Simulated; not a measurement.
# CHAl (singlet): wave-function methods side by side at scale of all distances = 2.409, 6-31G, part 2 of 3

Gaussian basis; 6-31G, core rule «outside noble gas», up to 6 orbitals frozen.

### Step 8. CISDTQ

The input, in.yaml:

```yaml
crystal:
  periodic: [false, false, false]
  atoms:
    - {symbol: Al, position_ang: [0.000000, 0.000000, 0.266932]}
    - {symbol: C, position_ang: [0.000000, 0.000000, -4.366850]}
    - {symbol: H, position_ang: [0.000000, 0.000000, 4.099918]}
basis:
  gaussian: {orbitals: 6-31G}
correlation: {active_space: {ras: {orbitals: [4, 0, 14], electrons: 8, max_holes: 4, max_particles: 4}, fixed_orbitals: true}}
```

On the command line:

```bash
dft run in.yaml --threads 1 --pin off --events-out ev --progress --plain --max-ram 2393MiB
```

The program printed, cut to the lines that bear on the results:

```text
Functional definition: HF
  name "HF"
  cite "Fock, Z. Phys. 61, 126 (1930) doi:10.1007/BF01340294"
  parent pbe
[...]
298 factors; integrals over basis functions are off by at most 2.0e-4 eV
[...]
mean field -7615.76580592 eV, -279.8742312162 hartree, gradient 1.5e-6 eV, S^2 0.000000; 7 other end points of the search recorded, 0 dependent functions left out
reference -7615.76580592 eV, -279.8742312162 hartree; 10, 10 occupied and 14, 14 virtual orbitals, 298 factors
state -7621.65240249 eV, -280.0905596499 hartree
Total energy: -7621.65240249 eV, -280.0905596499 hartree
```

It took 2.6 s on 1 thread of Arm Neoverse V2, shared host.

From the report: 132,720 determinants.

### Step 9. CCSDTQ on RHF

in.yaml: that of step 8 with these lines changed.

```diff
@@ -8,2 +8,3 @@
   gaussian: {orbitals: 6-31G}
-correlation: {active_space: {ras: {orbitals: [4, 0, 14], electrons: 8, max_holes: 4, max_particles: 4}, fixed_orbitals: true}}
+magnetization: {spin_polarized: false}
+correlation: {method: ccsdtq, electrons: outside_noble_gas}
```

Same command.

The program printed:

```text
Functional definition: HF
  name "HF"
  cite "Fock, Z. Phys. 61, 126 (1930) doi:10.1007/BF01340294"
  parent pbe
  exchange = exact_x
  correlation = 0
481 factors; integrals over basis functions are off by at most 7.1e-8 eV
mean field evaluation 1: about -7613.4782 eV, gradient 1.4e1 eV
mean field evaluation 2: about -7613.4781 eV, gradient 1.4e1 eV
mean field evaluation 4: about -7615.7392 eV, gradient 1.7e0 eV
mean field evaluation 8: about -7615.7658 eV, gradient 5.0e-2 eV
mean field evaluation 16: about -7615.4110 eV, gradient 6.0e0 eV
mean field evaluation 32: about -7615.7311 eV, gradient 7.5e-2 eV
mean field evaluation 64: about -7615.5678 eV, gradient 4.0e0 eV
mean field evaluation 96: about -7605.9812 eV, gradient 5.0e-1 eV
mean field evaluation 128: about -7605.9372 eV, gradient 1.2e-1 eV
mean field evaluation 160: about -7615.7658 eV, gradient 2.1e-3 eV
mean field evaluation 192: about -7605.5474 eV, gradient 1.1e1 eV
mean field evaluation 224: about -7607.0616 eV, gradient 1.3e1 eV
mean field -7615.76583633 eV, -279.8742323336 hartree, gradient 1.7e-6 eV, S^2 0.000000; 7 other end points of the search recorded, 0 dependent functions left out; unrestricted orbitals would lower it
[... 14 lines left out ...]
determinant -7615.76583633 eV, -279.8742323336 hartree, with singles and doubles -7619.81662344 eV, -280.0230960142 hartree
determinant -7615.72774515 eV, -279.8728325085 hartree, with singles and doubles -7619.88404698 eV, -280.0255737838 hartree
determinant -7615.72774515 eV, -279.8728325085 hartree, with singles and doubles -7619.88404702 eV, -280.0255737850 hartree
determinant -7615.76583633 eV, -279.8742323336 hartree, with singles and doubles -7620.20564700 eV, -280.0373923664 hartree
determinant -7615.72774515 eV, -279.8728325085 hartree, with singles and doubles -7620.26409346 eV, -280.0395402341 hartree
determinant -7615.72774515 eV, -279.8728325085 hartree, with singles and doubles -7620.26409211 eV, -280.0395401844 hartree
unrestricted determinant -7620.03453269 eV, -280.0311040315 hartree, S^2 2.0025
6 core orbitals not correlated: weight in the atoms' cores, before any rotation towards them, 1.000 or more for the frozen orbitals, at most 0.000 for the correlated occupied ones
[... 1 line left out ...]
second order -2.47907530 eV of doubles, -0.00000000 eV of singles
[... 299 lines left out ...]
the amplitudes didn't converge, or were refused; trying again from the screening CCSD amplitudes
[... 299 lines left out ...]
Error: not converged in 300 cycles: update norm 7.002e-2, energy change 1.062e-4 eV
```

Wall time 1.9 min (1 thread of Arm Neoverse V2, shared host).

The run did not converge; it gives no energy for the table.

### Step 10. CCSDTQ on UHF

in.yaml: that of step 9 with these lines changed.

```diff
@@ -8,3 +8,3 @@
   gaussian: {orbitals: 6-31G}
-magnetization: {spin_polarized: false}
+magnetization: {spin_polarized: true, initial_magnetization: 0}
 correlation: {method: ccsdtq, electrons: outside_noble_gas}
```

The command is unchanged.

The program printed:

```text
Functional definition: HF
  name "HF"
  cite "Fock, Z. Phys. 61, 126 (1930) doi:10.1007/BF01340294"
  parent pbe
  exchange = exact_x
  correlation = 0
481 factors; integrals over basis functions are off by at most 7.1e-8 eV
mean field evaluation 1: about -7613.4782 eV, gradient 9.6e0 eV
mean field evaluation 2: about -7613.4781 eV, gradient 9.6e0 eV
mean field evaluation 4: about -7615.7393 eV, gradient 1.2e0 eV
mean field evaluation 8: about -7615.7658 eV, gradient 2.7e-3 eV
mean field evaluation 16: about -7616.0337 eV, gradient 1.7e0 eV
mean field evaluation 32: about -7619.2150 eV, gradient 6.3e-2 eV
mean field evaluation 64: about -7619.2133 eV, gradient 1.2e-1 eV
mean field evaluation 96: about -7619.2143 eV, gradient 9.9e-4 eV
mean field evaluation 128: about -7620.0345 eV, gradient 2.9e-4 eV
mean field evaluation 160: about -7620.0091 eV, gradient 2.0e-3 eV
mean field evaluation 192: about -7619.0468 eV, gradient 8.1e0 eV
mean field evaluation 224: about -7620.0091 eV, gradient 2.9e-6 eV
mean field evaluation 256: about -7619.9648 eV, gradient 8.0e-2 eV
mean field evaluation 288: about -7620.0344 eV, gradient 7.5e-2 eV
mean field evaluation 320: about -7620.0249 eV, gradient 3.8e-1 eV
mean field evaluation 352: about -7619.1841 eV, gradient 2.6e-2 eV
mean field evaluation 384: about -7619.9588 eV, gradient 9.6e-2 eV
mean field evaluation 416: about -7620.0284 eV, gradient 8.8e-7 eV
mean field evaluation 448: about -7620.0284 eV, gradient 5.5e-2 eV
mean field evaluation 480: about -7619.1971 eV, gradient 3.4e-4 eV
mean field evaluation 512: about -7620.0091 eV, gradient 3.9e-4 eV
mean field evaluation 544: about -7619.9973 eV, gradient 1.2e0 eV
mean field evaluation 576: about -7619.9402 eV, gradient 9.5e-2 eV
mean field evaluation 608: about -7619.2409 eV, gradient 3.3e-4 eV
mean field evaluation 640: about -7619.1907 eV, gradient 1.0e-2 eV
mean field evaluation 672: about -7619.1971 eV, gradient 4.7e-3 eV
mean field evaluation 704: about -7619.1971 eV, gradient 3.1e-3 eV
mean field evaluation 736: about -7619.1742 eV, gradient 1.8e-2 eV
mean field evaluation 768: about -7619.1971 eV, gradient 1.1e-2 eV
mean field evaluation 800: about -7617.6318 eV, gradient 1.9e-1 eV
mean field evaluation 832: about -7617.5525 eV, gradient 8.3e-1 eV
mean field evaluation 864: about -7615.1667 eV, gradient 3.4e0 eV
mean field evaluation 896: about -7620.0091 eV, gradient 6.9e-3 eV
mean field evaluation 928: about -7620.0284 eV, gradient 2.2e-3 eV
mean field evaluation 960: about -7619.9274 eV, gradient 6.0e-3 eV
mean field evaluation 992: about -7619.1647 eV, gradient 6.6e-3 eV
mean field evaluation 1024: about -7619.1874 eV, gradient 3.9e-2 eV
mean field evaluation 1056: about -7619.1966 eV, gradient 1.3e-1 eV
mean field evaluation 1088: about -7619.1907 eV, gradient 5.3e-3 eV
mean field evaluation 1120: about -7619.2408 eV, gradient 3.2e-2 eV
mean field evaluation 1152: about -7619.7800 eV, gradient 3.8e0 eV
mean field evaluation 1184: about -7620.0091 eV, gradient 8.0e-3 eV
mean field evaluation 1216: about -7620.0481 eV, gradient 8.7e-2 eV
mean field evaluation 1248: about -7619.1630 eV, gradient 1.2e-2 eV
mean field evaluation 1280: about -7619.1368 eV, gradient 1.7e0 eV
mean field evaluation 1312: about -7619.1869 eV, gradient 1.7e-1 eV
mean field evaluation 1344: about -7619.1630 eV, gradient 4.8e-2 eV
mean field evaluation 1376: about -7618.9155 eV, gradient 3.1e0 eV
mean field evaluation 1408: about -7619.1907 eV, gradient 2.0e-3 eV
mean field evaluation 1440: about -7617.6341 eV, gradient 5.9e-2 eV
mean field evaluation 1472: about -7617.6463 eV, gradient 7.2e-2 eV
mean field evaluation 1504: about -7617.5561 eV, gradient 1.2e-3 eV
mean field evaluation 1536: about -7615.1666 eV, gradient 3.4e0 eV
mean field evaluation 1568: about -7620.0284 eV, gradient 9.2e-4 eV
mean field evaluation 1600: about -7618.8859 eV, gradient 3.7e0 eV
mean field evaluation 1632: about -7619.1953 eV, gradient 1.6e-3 eV
mean field evaluation 1664: about -7619.1765 eV, gradient 7.5e-2 eV
mean field evaluation 1696: about -7619.1647 eV, gradient 7.1e-4 eV
mean field evaluation 1728: about -7619.1647 eV, gradient 4.7e-3 eV
mean field evaluation 1760: about -7619.1630 eV, gradient 1.1e-2 eV
mean field evaluation 1792: about -7619.2409 eV, gradient 3.6e-4 eV
mean field evaluation 1824: about -7617.5708 eV, gradient 4.7e-3 eV
mean field evaluation 1856: about -7617.5707 eV, gradient 6.2e-2 eV
mean field evaluation 1888: about -7617.5708 eV, gradient 4.3e-4 eV
mean field evaluation 1920: about -7617.6427 eV, gradient 1.8e-2 eV
mean field evaluation 1952: about -7615.3367 eV, gradient 1.6e0 eV
mean field evaluation 1984: about -7620.0454 eV, gradient 1.4e-1 eV
mean field evaluation 2016: about -7620.0307 eV, gradient 9.4e-3 eV
mean field evaluation 2048: about -7620.0086 eV, gradient 1.1e-1 eV
mean field evaluation 2080: about -7619.1742 eV, gradient 7.6e-4 eV
mean field evaluation 2112: about -7619.1878 eV, gradient 5.5e-3 eV
mean field evaluation 2144: about -7619.2409 eV, gradient 3.1e-4 eV
mean field evaluation 2176: about -7618.4732 eV, gradient 4.5e0 eV
mean field evaluation 2208: about -7619.2144 eV, gradient 1.0e-2 eV
mean field evaluation 2240: about -7617.5623 eV, gradient 2.4e-1 eV
mean field evaluation 2272: about -7617.6427 eV, gradient 3.7e-2 eV
mean field evaluation 2304: about -7617.6428 eV, gradient 7.0e-4 eV
mean field evaluation 2336: about -7619.9591 eV, gradient 1.3e-6 eV
mean field evaluation 2368: about -7617.5632 eV, gradient 9.9e-4 eV
mean field -7620.03453270 eV, -280.0311040316 hartree, gradient 1.4e-6 eV, S^2 2.002481; 45 other end points of the search recorded, 0 dependent functions left out
determinant -7620.03453270 eV, -280.0311040316 hartree, with singles and doubles -7621.84586312 eV, -280.0976691968 hartree
determinant -7620.02842540 eV, -280.0308795926 hartree, with singles and doubles -7621.83964535 eV, -280.0974406981 hartree
determinant -7620.00906539 eV, -280.0301681254 hartree, with singles and doubles -7621.81792248 eV, -280.0966423973 hartree
determinant -7619.95909416 eV, -280.0283317167 hartree, with singles and doubles -7621.77099771 eV, -280.0949179441 hartree
determinant -7619.92740631 eV, -280.0271672097 hartree, with singles and doubles -7621.74085685 eV, -280.0938102878 hartree
determinant -7619.24086163 eV, -280.0019371580 hartree, with singles and doubles -7621.45724685 eV, -280.0833878126 hartree
determinant -7619.21434628 eV, -280.0009627368 hartree, with singles and doubles -7621.55470404 eV, -280.0869692982 hartree
determinant -7619.19707794 eV, -280.0003281371 hartree, with singles and doubles -7621.66163751 eV, -280.0908990308 hartree
determinant -7619.19533945 eV, -280.0002642486 hartree, with singles and doubles -7621.72765366 eV, -280.0933250793 hartree
determinant -7619.19073231 eV, -280.0000949394 hartree, with singles and doubles -7621.69180176 eV, -280.0920075464 hartree
determinant -7619.18749015 eV, -279.9999757922 hartree, with singles and doubles -7621.74427257 eV, -280.0939358132 hartree
determinant -7619.17423664 eV, -279.9994887346 hartree, with singles and doubles -7621.55009827 eV, -280.0868000393 hartree
determinant -7619.16468288 eV, -279.9991376407 hartree, with singles and doubles -7621.63308517 eV, -280.0898497517 hartree
determinant -7619.16466633 eV, -279.9991370324 hartree, with singles and doubles -7621.63372404 eV, -280.0898732297 hartree
determinant -7619.16307351 eV, -279.9990784972 hartree, with singles and doubles -7621.67123332 eV, -280.0912516702 hartree
determinant -7619.16305528 eV, -279.9990778274 hartree, with singles and doubles -7621.67151299 eV, -280.0912619478 hartree
determinant -7617.64276959 eV, -279.9432083588 hartree, with singles and doubles -7620.15645568 eV, -280.0355846186 hartree
determinant -7617.63431530 eV, -279.9428976695 hartree, with singles and doubles -7620.14136366 eV, -280.0350299971 hartree
determinant -7617.57082520 eV, -279.9405644513 hartree, with singles and doubles -7620.08521866 eV, -280.0329667066 hartree
determinant -7617.56320373 eV, -279.9402843673 hartree, with singles and doubles -7620.09483230 eV, -280.0333200014 hartree
determinant -7617.55607216 eV, -279.9400222869 hartree, with singles and doubles -7620.07226761 eV, -280.0324907643 hartree
determinant -7617.03523102 eV, -279.9208817282 hartree, with singles and doubles -7620.52175969 eV, -280.0490092933 hartree
determinant -7615.76583633 eV, -279.8742323336 hartree, with singles and doubles -7619.81662305 eV, -280.0230959998 hartree
determinant -7620.03453270 eV, -280.0311040316 hartree, with singles and doubles -7621.84598624 eV, -280.0976737215 hartree
determinant -7620.02842540 eV, -280.0308795926 hartree, with singles and doubles -7621.83965769 eV, -280.0974411517 hartree
determinant -7620.00906539 eV, -280.0301681254 hartree, with singles and doubles -7621.81776327 eV, -280.0966365466 hartree
determinant -7619.95909416 eV, -280.0283317167 hartree, with singles and doubles -7621.77080997 eV, -280.0949110445 hartree
determinant -7619.92740631 eV, -280.0271672097 hartree, with singles and doubles -7621.74398756 eV, -280.0939253391 hartree
determinant -7619.24086163 eV, -280.0019371580 hartree, with singles and doubles -7621.84753712 eV, -280.0977307152 hartree
determinant -7619.21434628 eV, -280.0009627368 hartree, with singles and doubles -7621.79932688 eV, -280.0959590217 hartree
determinant -7619.19707794 eV, -280.0003281371 hartree, with singles and doubles -7621.69094264 eV, -280.0919759745 hartree
determinant -7619.19533945 eV, -280.0002642486 hartree, with singles and doubles -7621.69035596 eV, -280.0919544141 hartree
determinant -7619.19073231 eV, -280.0000949394 hartree, with singles and doubles -7621.68351145 eV, -280.0917028832 hartree
determinant -7619.18749015 eV, -279.9999757922 hartree, with singles and doubles -7621.68238459 eV, -280.0916614717 hartree
determinant -7619.17423664 eV, -279.9994887346 hartree, with singles and doubles -7621.81214435 eV, -280.0964300550 hartree
determinant -7619.16468288 eV, -279.9991376407 hartree, with singles and doubles -7621.66352566 eV, -280.0909684190 hartree
determinant -7619.16466633 eV, -279.9991370324 hartree, with singles and doubles -7621.66354420 eV, -280.0909691003 hartree
determinant -7619.16307351 eV, -279.9990784972 hartree, with singles and doubles -7621.66294419 eV, -280.0909470504 hartree
determinant -7619.16305528 eV, -279.9990778274 hartree, with singles and doubles -7621.66293861 eV, -280.0909468452 hartree
determinant -7617.64276959 eV, -279.9432083588 hartree, with singles and doubles -7620.27453547 eV, -280.0399239711 hartree
determinant -7617.63431530 eV, -279.9428976695 hartree, with no singles and doubles
determinant -7617.57082520 eV, -279.9405644513 hartree, with no singles and doubles
determinant -7617.56320373 eV, -279.9402843673 hartree, with singles and doubles -7620.21971725 eV, -280.0379094384 hartree
determinant -7617.55607216 eV, -279.9400222869 hartree, with no singles and doubles
determinant -7617.03523102 eV, -279.9208817282 hartree, with singles and doubles -7621.83597679 eV, -280.0973058809 hartree
determinant -7615.76583633 eV, -279.8742323336 hartree, with singles and doubles -7620.20564350 eV, -280.0373922377 hartree
6 core orbitals not correlated: weight in the atoms' cores, before any rotation towards them, 1.000 or more for the frozen orbitals, at most 0.000 for the correlated occupied ones
[... 1 line left out ...]
second order -1.10475916 eV of doubles, -0.00000000 eV of singles
[... 318 lines left out ...]
the amplitudes didn't converge, or were refused; trying again from the screening CCSD amplitudes
[... 318 lines left out ...]
Error: not converged in 300 cycles: update norm 6.838e-3, energy change 3.652e-6 eV, smallest ratio of the change in the update to the step in singles and doubles: 5.8e-4
```

Wall time 5.8 min (1 thread of Arm Neoverse V2, shared host).

The run did not converge; it gives no energy for the table.

### Step 11. CASSCF and MRCISD+Q, 2 electrons in 2 orbitals

in.yaml: that of step 10 with these lines changed.

```diff
@@ -8,3 +8,2 @@
   gaussian: {orbitals: 6-31G}
-magnetization: {spin_polarized: true, initial_magnetization: 0}
-correlation: {method: ccsdtq, electrons: outside_noble_gas}
+correlation: {method: fic_mrcisd_q, electrons: outside_noble_gas, active_space: {window: {electrons: 2, orbitals: 2}}}
```

The command is unchanged.

The program printed, cut to the lines that bear on the results:

```text
Functional definition: HF
  name "HF"
  cite "Fock, Z. Phys. 61, 126 (1930) doi:10.1007/BF01340294"
  parent pbe
[...]
298 factors; integrals over basis functions are off by at most 2.0e-4 eV
[...]
mean field -7615.76580592 eV, -279.8742312162 hartree, gradient 1.5e-6 eV, S^2 0.000000; 7 other end points of the search recorded, 0 dependent functions left out; unrestricted orbitals would lower it
[...]
state -7616.13461427 eV, -279.8877846729 hartree; corrected -7620.50105335 eV, -280.0482483495 hartree
state -7616.13461427 eV, -279.8877846729 hartree; corrected -7620.50105335 eV, -280.0482483495 hartree
the orbitals are reached from a further start. From the first start the search ends at -7617.76670411 eV, -279.9477628682 hartree
WARN: the results are in doubt because another end's mean lies 1.632 eV lower, and its corrected mean 0.078 eV higher
Total energy: -7620.50105335 eV, -280.0482483495 hartree
In doubt: another end's mean lies 1.632 eV lower, and its corrected mean 0.078 eV higher
```

It took 0.87 s on 1 thread of Arm Neoverse V2, shared host.

From the report: 2 determinants; active occupations 1.95, 0.05. Mind the lines of doubt at the end of the log.

### Step 12. CASSCF and NEVPT2, 2 electrons in 2 orbitals

in.yaml: that of step 11 with these lines changed.

```diff
@@ -8,2 +8,2 @@
   gaussian: {orbitals: 6-31G}
-correlation: {method: fic_mrcisd_q, electrons: outside_noble_gas, active_space: {window: {electrons: 2, orbitals: 2}}}
+correlation: {method: sc_nevpt2, electrons: outside_noble_gas, active_space: {window: {electrons: 2, orbitals: 2}}}
```

Launched as before.

The program printed, cut to the lines that bear on the results:

```text
Functional definition: HF
  name "HF"
  cite "Fock, Z. Phys. 61, 126 (1930) doi:10.1007/BF01340294"
  parent pbe
[...]
298 factors; integrals over basis functions are off by at most 2.0e-4 eV
[...]
mean field -7615.76580592 eV, -279.8742312162 hartree, gradient 1.5e-6 eV, S^2 0.000000; 7 other end points of the search recorded, 0 dependent functions left out; unrestricted orbitals would lower it
reference -7615.76580592 eV, -279.8742312162 hartree; 10, 10 occupied and 14, 14 virtual orbitals, 298 factors
state -7617.76670446 eV, -279.9477628812 hartree
state -7617.76670446 eV, -279.9477628812 hartree; corrected -7619.26941923 eV, -280.0029866304 hartree
state -7616.13461427 eV, -279.8877846729 hartree
state -7616.13461427 eV, -279.8877846729 hartree; corrected -7618.24218604 eV, -279.9652365071 hartree
state -7617.76670446 eV, -279.9477628812 hartree; corrected -7619.26941923 eV, -280.0029866304 hartree
Total energy: -7619.26941923 eV, -280.0029866304 hartree
```

Wall time 0.63 s (1 thread of Arm Neoverse V2, shared host).

From the report: 4 determinants; active occupations 1.41, 0.59.

### Step 13. CASSCF and MRCISD+Q, 8 electrons in 9 orbitals

in.yaml: that of step 12 with these lines changed.

```diff
@@ -8,2 +8,2 @@
   gaussian: {orbitals: 6-31G}
-correlation: {method: sc_nevpt2, electrons: outside_noble_gas, active_space: {window: {electrons: 2, orbitals: 2}}}
+correlation: {method: fic_mrcisd_q, electrons: outside_noble_gas, active_space: {window: {electrons: 8, orbitals: 9}, shells: [{species: Al, l: s, shell: 3}, {species: Al, l: p, shell: 3}, {species: C, l: s, shell: 2}, {species: C, l: p, shell: 2}, {species: H, l: s, shell: 1}]}}
```

The command is unchanged.

The program printed, cut to the lines that bear on the results:

```text
Functional definition: HF
  name "HF"
  cite "Fock, Z. Phys. 61, 126 (1930) doi:10.1007/BF01340294"
  parent pbe
[...]
481 factors; integrals over basis functions are off by at most 7.1e-8 eV
[...]
mean field -7615.76583633 eV, -279.8742323336 hartree, gradient 1.7e-6 eV, S^2 0.000000; 7 other end points of the search recorded, 0 dependent functions left out; unrestricted orbitals would lower it
[...]
contracted CI cycle   5: correlation -0.68715294 eV, -0.0252524048 hartree, residual 8.70e-3 eV
contracted CI cycle   6: correlation -0.68715488 eV, -0.0252524762 hartree, residual 1.95e-3 eV
contracted CI cycle   7: correlation -0.68715498 eV, -0.0252524799 hartree, residual 4.63e-4 eV
state -7621.16471321 eV, -280.0726373996 hartree; corrected -7621.86446910 eV, -280.0983529540 hartree
Total energy: -7621.86446910 eV, -280.0983529540 hartree
Checks for a lower state left out: starts, orbital_swaps
```

It took 5 s on 1 thread of Arm Neoverse V2, shared host; peak memory 0.32 GiB.

From the report: 3,880 determinants; active occupations 1.95, 1.91, 1.01, 1.00, 1.00, 0.99, 0.05, 0.04, 0.04.

(Continued in part 3 of 3.)
